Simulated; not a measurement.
# AlHO (singlet): from Hartree-Fock to the top rungs at scale of all distances = 1.000, 6-31G

How much of the correlation energy of AlHO (singlet) does each wave-function method recover here?

Method: 6-31G, core rule «outside noble gas», up to 6 orbitals frozen; program: unnamed code, Gaussian basis.

Plan: UHF; CCSD(T) on RHF; BCCD(T) on RHF; CISD; CCSDT(Q) on RHF; CISDTQ; CCSDTQ on RHF; CASSCF and MRCISD+Q, 2 electrons in 2 orbitals; CASSCF and NEVPT2, 2 electrons in 2 orbitals; Full CI.

30 further runs of the same task are left out: 10 for a known fault of the program, 16 that didn't finish, 4 set aside as unsound or not needed.

### 1 The geometry

The geometry derives from a PBE0/def2-TZVP stationary point (not a proven minimum). All distances are scaled together.

3 atoms, charge 0, spin multiplicity 1.

Atoms are counted from 1 here; the program's logs count them from 0.

Bond lengths: Al1–O2 1.594 Å, Al1–H3 1.568 Å. Angles: O2–Al1–H3 180.0°.

In the tables R marks a restricted determinant and U an unrestricted one; 'pair' is the active space of 2 electrons in 2 orbitals; energies count from the table's Hartree-Fock row.

### 2 UHF

The input, in.yaml:

```yaml
crystal:
  periodic: [false, false, false]
  atoms:
    - {symbol: Al, position_ang: [0.000000, 0.000000, 0.008471]}
    - {symbol: O, position_ang: [0.000000, 0.000000, -1.585277]}
    - {symbol: H, position_ang: [0.000000, 0.000000, 1.576806]}
basis:
  gaussian: {orbitals: 6-31G}
magnetization: {spin_polarized: true, initial_magnetization: 0}
hamiltonian: {xc: hf}
output: {orbitals: {seedname: orbitals}}
```

Launch:

```console
> dft run in.yaml --threads 1 --pin off --events-out ev --progress --plain --max-ram 2393MiB
```

What it wrote:

```text
Functional definition: HF
  name "HF"
  cite "Fock, Z. Phys. 61, 126 (1930) doi:10.1007/BF01340294"
  parent pbe
  exchange = exact_x
  correlation = 0
248 factors; integrals over basis functions are off by at most 1.1e-4 eV
mean field evaluation 1: about -8626.0999 eV, gradient 3.7e1 eV
mean field evaluation 2: about -8626.1040 eV, gradient 3.7e1 eV
mean field evaluation 4: about -8632.6499 eV, gradient 2.5e0 eV
mean field evaluation 8: about -8632.7102 eV, gradient 3.7e-4 eV
mean field evaluation 16: about -8632.4494 eV, gradient 1.8e0 eV
mean field evaluation 32: about -8630.1728 eV, gradient 8.9e-1 eV
mean field -8632.71018488 eV, -317.2462478334 hartree, gradient 1.8e-5 eV, S^2 0.000000; 1 other end points of the search recorded, 0 dependent functions left out
reference -8632.71018488 eV, -317.2462478334 hartree; 11, 11 occupied and 13, 13 virtual orbitals, 248 factors
Total energy: -8632.71018488 eV, -317.2462478334 hartree
```

It took 0.87 s on 1 thread of Arm Neoverse N1, shared host.

From the report: ⟨S²⟩ of the determinant 0.000 (pure singlet: 0.00).

The unrestricted search falls back on the restricted solution.

### 3 CCSD(T) on RHF

Edit in.yaml of step 2 so:

```diff
@@ -8,4 +8,4 @@
   gaussian: {orbitals: 6-31G}
-magnetization: {spin_polarized: true, initial_magnetization: 0}
-hamiltonian: {xc: hf}
-output: {orbitals: {seedname: orbitals}}
+magnetization: {spin_polarized: false}
+correlation: {method: ccsd_t, electrons: outside_noble_gas}
+output: {forces: true}
```

The command is unchanged.

What it wrote, cut to the lines that bear on the results:

```text
Functional definition: HF
  name "HF"
  cite "Fock, Z. Phys. 61, 126 (1930) doi:10.1007/BF01340294"
  parent pbe
[...]
248 factors; integrals over basis functions are off by at most 1.1e-4 eV
[...]
mean field -8632.71018488 eV, -317.2462478334 hartree, gradient 2.2e-6 eV, S^2 0.000000; 0 other end points of the search recorded, 0 dependent functions left out
6 core orbitals not correlated: weight in the atoms' cores, before any rotation towards them, 1.000 or more for the frozen orbitals, at most 0.000 for the correlated occupied ones
reference -8632.71018488 eV, -317.2462478334 hartree; 5, 5 occupied and 13, 13 virtual orbitals, 248 factors
second order -5.35455053 eV of doubles, -0.00000000 eV of singles
cycle   1  -4.59595781 eV  change    7.6e-1 eV  update   2.0e-1
[...]
cycle  13  -5.19844956 eV  change   -5.1e-6 eV  update   1.1e-6
perturbative correction -0.28204406 eV, -0.0103649280 hartree
[...]
Total energy: -8638.19067850 eV, -317.4476522590 hartree
Atom 0 at     0.000000     0.000000     0.008471 Å, force    -0.000000     0.000000     3.271267 eV/Å
Atom 1 at     0.000000     0.000000    -1.585277 Å, force    -0.000000     0.000000    -3.718728 eV/Å
Atom 2 at     0.000000     0.000000     1.576806 Å, force     0.000000    -0.000000     0.447462 eV/Å
Dipole moment:    -0.000000    -0.000000     0.838012 e Å
```

It took 0.48 s on 1 thread of Arm Neoverse N1, shared host.

From the report: correlation -5.4805 eV; T1 0.041; largest double amplitude 0.07.

### 4 BCCD(T) on RHF

Edit in.yaml of step 3 so:

```diff
@@ -9,3 +9,2 @@
 magnetization: {spin_polarized: false}
-correlation: {method: ccsd_t, electrons: outside_noble_gas}
-output: {forces: true}
+correlation: {method: bccd_t, electrons: outside_noble_gas}
```

Launched as before.

What it wrote, cut to the lines that bear on the results:

```text
Functional definition: HF
  name "HF"
  cite "Fock, Z. Phys. 61, 126 (1930) doi:10.1007/BF01340294"
  parent pbe
[...]
248 factors; integrals over basis functions are off by at most 1.1e-4 eV
[...]
mean field -8632.71018488 eV, -317.2462478334 hartree, gradient 2.2e-6 eV, S^2 0.000000; 0 other end points of the search recorded, 0 dependent functions left out
6 core orbitals not correlated: weight in the atoms' cores, before any rotation towards them, 1.000 or more for the frozen orbitals, at most 0.000 for the correlated occupied ones
reference -8632.71018488 eV, -317.2462478334 hartree; 5, 5 occupied and 13, 13 virtual orbitals, 248 factors
second order -5.35455053 eV of doubles, -0.00000000 eV of singles
cycle   1  -4.33926078 eV  change     1.0e0 eV  update   2.0e-1
[...]
cycle  13  -5.10562501 eV  change   -6.3e-6 eV  update   1.3e-6
perturbative correction -0.39133300 eV, -0.0143812224 hartree
Total energy: -8638.20714289 eV, -317.4482573141 hartree
```

Wall time 0.36 s (1 thread of Arm Neoverse N1, shared host).

From the report: correlation -5.4970 eV; largest double amplitude 0.07.

### 5 CISD

Edit in.yaml of step 4 so:

```diff
@@ -8,3 +8,2 @@
   gaussian: {orbitals: 6-31G}
-magnetization: {spin_polarized: false}
-correlation: {method: bccd_t, electrons: outside_noble_gas}
+correlation: {active_space: {ras: {orbitals: [5, 0, 13], electrons: 10, max_holes: 2, max_particles: 2}, fixed_orbitals: true}}
```

The command is unchanged.

What it wrote:

```text
Functional definition: HF
  name "HF"
  cite "Fock, Z. Phys. 61, 126 (1930) doi:10.1007/BF01340294"
  parent pbe
  exchange = exact_x
  correlation = 0
248 factors; integrals over basis functions are off by at most 1.1e-4 eV
mean field evaluation 1: about -8626.0999 eV, gradient 5.2e1 eV
mean field evaluation 2: about -8626.1040 eV, gradient 5.2e1 eV
mean field evaluation 4: about -8632.6499 eV, gradient 3.6e0 eV
mean field evaluation 8: about -8632.7102 eV, gradient 5.0e-4 eV
mean field -8632.71018488 eV, -317.2462478334 hartree, gradient 2.2e-6 eV, S^2 0.000000; 0 other end points of the search recorded, 0 dependent functions left out
reference -8632.71018488 eV, -317.2462478334 hartree; 11, 11 occupied and 13, 13 virtual orbitals, 248 factors
state -8637.55344877 eV, -317.4242344982 hartree
Total energy: -8637.55344877 eV, -317.4242344982 hartree
```

Run time: 0.81 s. Hardware: 1 thread of Arm Neoverse N1, shared host.

From the report: 1,764 determinants.

### 6 CCSDT(Q) on RHF

Edit in.yaml of step 5 so:

```diff
@@ -8,2 +8,3 @@
   gaussian: {orbitals: 6-31G}
-correlation: {active_space: {ras: {orbitals: [5, 0, 13], electrons: 10, max_holes: 2, max_particles: 2}, fixed_orbitals: true}}
+magnetization: {spin_polarized: false}
+correlation: {method: ccsdt_q, electrons: outside_noble_gas}
```

The command is unchanged.

What it wrote, cut to the lines that bear on the results:

```text
Functional definition: HF
  name "HF"
  cite "Fock, Z. Phys. 61, 126 (1930) doi:10.1007/BF01340294"
  parent pbe
[...]
445 factors; integrals over basis functions are off by at most 5.4e-8 eV
[...]
mean field -8632.71032375 eV, -317.2462529365 hartree, gradient 2.3e-6 eV, S^2 0.000000; 0 other end points of the search recorded, 0 dependent functions left out
6 core orbitals not correlated: weight in the atoms' cores, before any rotation towards them, 1.000 or more for the frozen orbitals, at most 0.000 for the correlated occupied ones
reference -8632.71032375 eV, -317.2462529365 hartree; 5, 5 occupied and 13, 13 virtual orbitals, 445 factors
second order -5.35460672 eV of doubles, -0.00000000 eV of singles
cycle   1  -4.59600253 eV  change    7.6e-1 eV  update   2.1e-1
[...]
cycle  19  -5.50070472 eV  change    3.9e-7 eV  update   1.9e-7
perturbative correction -0.04589539 eV, -0.0016866245 hartree
Total energy: -8638.25692386 eV, -317.4500867310 hartree
```

Run time: 1.2 s. Hardware: 1 thread of Arm Neoverse N1, shared host.

From the report: correlation -5.5466 eV; T1 0.038; largest double amplitude 0.09.

### 7 CISDTQ

Edit in.yaml of step 6 so:

```diff
@@ -8,3 +8,2 @@
   gaussian: {orbitals: 6-31G}
-magnetization: {spin_polarized: false}
-correlation: {method: ccsdt_q, electrons: outside_noble_gas}
+correlation: {active_space: {ras: {orbitals: [5, 0, 13], electrons: 10, max_holes: 4, max_particles: 4}, fixed_orbitals: true}}
```

The command is unchanged.

What it wrote:

```text
Functional definition: HF
  name "HF"
  cite "Fock, Z. Phys. 61, 126 (1930) doi:10.1007/BF01340294"
  parent pbe
  exchange = exact_x
  correlation = 0
248 factors; integrals over basis functions are off by at most 1.1e-4 eV
mean field evaluation 1: about -8626.0999 eV, gradient 5.2e1 eV
mean field evaluation 2: about -8626.1040 eV, gradient 5.2e1 eV
mean field evaluation 4: about -8632.6499 eV, gradient 3.6e0 eV
mean field evaluation 8: about -8632.7102 eV, gradient 5.0e-4 eV
mean field -8632.71018488 eV, -317.2462478334 hartree, gradient 2.2e-6 eV, S^2 0.000000; 0 other end points of the search recorded, 0 dependent functions left out
reference -8632.71018488 eV, -317.2462478334 hartree; 11, 11 occupied and 13, 13 virtual orbitals, 248 factors
state -8638.18260244 eV, -317.4473554691 hartree
Total energy: -8638.18260244 eV, -317.4473554691 hartree
```

Run time: 4.4 s. Hardware: 1 thread of Arm Neoverse N1, shared host.

From the report: 276,306 determinants.

### 8 CCSDTQ on RHF

Edit in.yaml of step 7 so:

```diff
@@ -8,2 +8,3 @@
   gaussian: {orbitals: 6-31G}
-correlation: {active_space: {ras: {orbitals: [5, 0, 13], electrons: 10, max_holes: 4, max_particles: 4}, fixed_orbitals: true}}
+magnetization: {spin_polarized: false}
+correlation: {method: ccsdtq, electrons: outside_noble_gas}
```

Launched as before.

What it wrote, cut to the lines that bear on the results:

```text
Functional definition: HF
  name "HF"
  cite "Fock, Z. Phys. 61, 126 (1930) doi:10.1007/BF01340294"
  parent pbe
[...]
445 factors; integrals over basis functions are off by at most 5.4e-8 eV
[...]
mean field -8632.71032375 eV, -317.2462529365 hartree, gradient 2.3e-6 eV, S^2 0.000000; 0 other end points of the search recorded, 0 dependent functions left out
6 core orbitals not correlated: weight in the atoms' cores, before any rotation towards them, 1.000 or more for the frozen orbitals, at most 0.000 for the correlated occupied ones
reference -8632.71032375 eV, -317.2462529365 hartree; 5, 5 occupied and 13, 13 virtual orbitals, 445 factors
second order -5.35460672 eV of doubles, -0.00000000 eV of singles
cycle   1  -4.59600304 eV  change    7.6e-1 eV  update   2.1e-1
[...]
cycle  20  -5.53315036 eV  change    5.3e-7 eV  update   7.6e-7
Total energy: -8638.24347411 eV, -317.4495924617 hartree
```

It took 16 s on 1 thread of Arm Neoverse N1, shared host.

From the report: correlation -5.5332 eV; T1 0.036; largest double amplitude 0.09.

### 9 CASSCF and MRCISD+Q, 2 electrons in 2 orbitals

Edit in.yaml of step 8 so:

```diff
@@ -8,3 +8,2 @@
   gaussian: {orbitals: 6-31G}
-magnetization: {spin_polarized: false}
-correlation: {method: ccsdtq, electrons: outside_noble_gas}
+correlation: {method: fic_mrcisd_q, electrons: outside_noble_gas, active_space: {window: {electrons: 2, orbitals: 2}}}
```

The command is unchanged.

What it wrote, cut to the lines that bear on the results:

```text
Functional definition: HF
  name "HF"
  cite "Fock, Z. Phys. 61, 126 (1930) doi:10.1007/BF01340294"
  parent pbe
[...]
248 factors; integrals over basis functions are off by at most 1.1e-4 eV
[...]
mean field -8632.71018488 eV, -317.2462478334 hartree, gradient 2.2e-6 eV, S^2 0.000000; 0 other end points of the search recorded, 0 dependent functions left out
reference -8632.71018488 eV, -317.2462478334 hartree; 11, 11 occupied and 13, 13 virtual orbitals, 248 factors
state -8633.33811165 eV, -317.2693237163 hartree
contracted CI cycle   1: correlation 0.00000000 eV, 0.0000000000 hartree, residual 1.81e1 eV
contracted CI cycle   2: correlation -3.83343100 eV, -0.1408759910 hartree, residual 4.52e0 eV
contracted CI cycle   3: correlation -4.24378812 eV, -0.1559563368 hartree, residual 1.82e0 eV
contracted CI cycle   4: correlation -4.30665990 eV, -0.1582668322 hartree, residual 6.36e-1 eV
contracted CI cycle   5: correlation -4.31549163 eV, -0.1585913922 hartree, residual 2.66e-1 eV
contracted CI cycle   6: correlation -4.31692841 eV, -0.1586441930 hartree, residual 9.55e-2 eV
contracted CI cycle   7: correlation -4.31713697 eV, -0.1586518574 hartree, residual 3.89e-2 eV
contracted CI cycle   8: correlation -4.31717366 eV, -0.1586532057 hartree, residual 1.74e-2 eV
contracted CI cycle   9: correlation -4.31718182 eV, -0.1586535055 hartree, residual 9.07e-3 eV
contracted CI cycle  10: correlation -4.31718401 eV, -0.1586535861 hartree, residual 4.47e-3 eV
contracted CI cycle  11: correlation -4.31718452 eV, -0.1586536048 hartree, residual 2.18e-3 eV
contracted CI cycle  12: correlation -4.31718462 eV, -0.1586536086 hartree, residual 1.00e-3 eV
state -8633.33811165 eV, -317.2693237163 hartree; corrected -8638.06651478 eV, -317.4430893264 hartree
Total energy: -8638.06651478 eV, -317.4430893264 hartree
```

Run time: 0.87 s. Hardware: 1 thread of Arm Neoverse N1, shared host.

From the report: 4 determinants; active occupations 1.94, 0.06.

### 10 CASSCF and NEVPT2, 2 electrons in 2 orbitals

Edit in.yaml of step 9 so:

```diff
@@ -8,2 +8,2 @@
   gaussian: {orbitals: 6-31G}
-correlation: {method: fic_mrcisd_q, electrons: outside_noble_gas, active_space: {window: {electrons: 2, orbitals: 2}}}
+correlation: {method: sc_nevpt2, electrons: outside_noble_gas, active_space: {window: {electrons: 2, orbitals: 2}}}
```

Same command.

What it wrote:

```text
Functional definition: HF
  name "HF"
  cite "Fock, Z. Phys. 61, 126 (1930) doi:10.1007/BF01340294"
  parent pbe
  exchange = exact_x
  correlation = 0
248 factors; integrals over basis functions are off by at most 1.1e-4 eV
mean field evaluation 1: about -8626.0999 eV, gradient 5.2e1 eV
mean field evaluation 2: about -8626.1040 eV, gradient 5.2e1 eV
mean field evaluation 4: about -8632.6499 eV, gradient 3.6e0 eV
mean field evaluation 8: about -8632.7102 eV, gradient 5.0e-4 eV
mean field -8632.71018488 eV, -317.2462478334 hartree, gradient 2.2e-6 eV, S^2 0.000000; 0 other end points of the search recorded, 0 dependent functions left out
reference -8632.71018488 eV, -317.2462478334 hartree; 11, 11 occupied and 13, 13 virtual orbitals, 248 factors
state -8633.33811165 eV, -317.2693237163 hartree
state -8633.33811165 eV, -317.2693237163 hartree; corrected -8637.97693254 eV, -317.4397972397 hartree
Total energy: -8637.97693254 eV, -317.4397972397 hartree
```

Run time: 0.75 s. Hardware: 1 thread of Arm Neoverse N1, shared host.

From the report: 4 determinants; active occupations 1.94, 0.06.

### 11 Full CI

Edit in.yaml of step 10 so:

```diff
@@ -8,2 +8,2 @@
   gaussian: {orbitals: 6-31G}
-correlation: {method: sc_nevpt2, electrons: outside_noble_gas, active_space: {window: {electrons: 2, orbitals: 2}}}
+correlation: {method: fci, electrons: outside_noble_gas}
```

The command is unchanged.

What it wrote:

```text
Functional definition: HF
  name "HF"
  cite "Fock, Z. Phys. 61, 126 (1930) doi:10.1007/BF01340294"
  parent pbe
  exchange = exact_x
  correlation = 0
445 factors; integrals over basis functions are off by at most 5.4e-8 eV
mean field evaluation 1: about -8626.0994 eV, gradient 5.2e1 eV
mean field evaluation 2: about -8626.1038 eV, gradient 5.2e1 eV
mean field evaluation 4: about -8632.6499 eV, gradient 3.6e0 eV
mean field evaluation 8: about -8632.7103 eV, gradient 5.0e-4 eV
mean field -8632.71032375 eV, -317.2462529365 hartree, gradient 2.3e-6 eV, S^2 0.000000; 0 other end points of the search recorded, 0 dependent functions left out
6 core orbitals not correlated: weight in the atoms' cores, before any rotation towards them, 1.000 or more for the frozen orbitals, at most 0.000 for the correlated occupied ones
reference -8632.71032375 eV, -317.2462529365 hartree; 5, 5 occupied and 13, 13 virtual orbitals, 445 factors
state -8638.23559042 eV, -317.4493027416 hartree
Total energy: -8638.23559042 eV, -317.4493027416 hartree
```

Run time: 3.6 min. Hardware: 1 thread of Arm Neoverse N1, shared host; peak memory 1.2 GiB.

From the report: 18,367,552 determinants, symmetry A1.

### 12 How many determinants matter

Natural occupations of the FCI state about the gap (report; correlated orbitals 1 to 10): 1.987, 1.960, 1.941, 1.926, 1.926, 0.069, 0.069, 0.069, 0.018, 0.013. The count of effectively unpaired electrons, Σ n²(2 − n)², is 0.12; a single determinant of this spin has 0.

### 13 Misses and costs

The yardstick is full CI for this spin, exact in this basis with these frozen cores. Rows without a time come out of other runs: HF, MP2 and CCSD of CCSD(T), CCSDT of CCSDT(Q), CASSCF and MRCISD of the multireference runs. The times of RCCSD(T) include forces.

Differences are taken before rounding.

```tsv
method	energy from the lowest RHF (kJ/mol)	from FCI (kJ/mol)	time
RHF	0.0	+533.1	
RMP2	-516.6	+16.5	
CISD	-467.3	+65.8	0.81 s
RCCSD	-501.6	+31.5	
RCCSD(T)	-528.8	+4.3	0.48 s
BCCD(T)	-530.4	+2.7	0.36 s
RCCSDT	-530.8	+2.4	
CISDTQ	-528.0	+5.1	4.4 s
RCCSDT(Q)	-535.2	-2.1	1.2 s
RCCSDTQ	-533.9	-0.8	16 s
CASSCF pair	-60.6	+472.5	
NEVPT2 pair	-508.2	+25.0	0.75 s
MRCISD pair	-477.1	+56.0	
MRCISD+Q pair	-516.8	+16.3	0.87 s
FCI	-533.1	0	3.6 min
```

Among the levels timed on like hardware and quicker than the yardstick, those that no quicker one beats, quickest first: BCCD(T) (0.36 s, +2.7 kJ/mol); RCCSDT(Q) (1.2 s, -2.1 kJ/mol); RCCSDTQ (16 s, -0.8 kJ/mol). Runs this short are mostly start-up, so their order is noise.

### 14 Summary of results

| quantity | value |
| --- | --- |
| FCI below the RHF energy | -5.5254 eV |
| RMP2 from FCI | +16.5 kJ/mol |
| RCCSD from FCI | +31.5 kJ/mol |
| RCCSD(T) from FCI | +4.3 kJ/mol |
| RCCSDT(Q) from FCI | -2.1 kJ/mol |
| NEVPT2 pair from FCI | +25.0 kJ/mol |
| MRCISD+Q pair from FCI | +16.3 kJ/mol |
| levels within 1 kcal/mol (43 meV) | BCCD(T), RCCSDT, RCCSDT(Q), RCCSDTQ |
| T1 diagnostic | 0.041 |
| effectively unpaired electrons | 0.12 |

What this shows: RCCSD(T) misses by +4.3 kJ/mol, 0.8 % of the correlation energy. RCCSDT(Q), RCCSDTQ fall below full CI, which methods that aren't variational can do. The occupations are near whole numbers, but T1 = 0.041 shows that the orbitals relax strongly. Of the multireference levels listed MRCISD+Q pair comes nearest in total energy (+16.3 kJ/mol), which doesn't show that its space is the better one. These misses are within one basis, not against nature.
